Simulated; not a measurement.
For HfO2 (P2₁/c, No. 14), PBE-D3(BJ) (plane waves, PAW) gives:

```
Property                Result
---------------  -------------
volume per atom  11.63 Å³/atom
bulk modulus B0        175 GPa
cohesive energy   7.90 eV/atom
band gap               4.04 eV
```

Q: What does r²SCAN+rVV10 (PAW) give for the same quantities?

A: 
- equilibrium volume per atom: 11.42 Å³/atom (shrinks by 1.8 %)
- bulk modulus: 179 GPa (goes up by 2.3 %)
- cohesive energy: 7.99 eV/atom (grows by 0.09 eV/atom)
- band gap: 4.59 eV (grows by 0.55 eV)

For comparison: band gap 5.7 eV (measured, temperature not stated, no zero-point or thermal correction, our sources range from 5.70 to 5.84; as tabulated in Choudhary et al. (2018), arXiv:1804.01032).

Changes are worked out from the printed values.

Unless a cell is named, each level is at its own relaxed cell (PBE-D3(BJ) 11.63, r²SCAN+rVV10 11.42 Å³/atom).

Levels without +SOC leave out spin–orbit coupling, which shifts energies and cells of such heavy elements.

Levels without +SOC have no spin–orbit coupling; where heavier elements are present it shifts gaps, mostly down, and can invert bands. Density-functional gaps are differences of (generalised) Kohn–Sham levels.

Caveats: the relaxation could not lower the start's symmetry, so the cell can be a saddle point above a distorted one (PBE-D3(BJ), r²SCAN+rVV10). The program's density-functional and Hartree–Fock values are scalar-relativistic unless marked +SOC, with PAW data made under PBE.
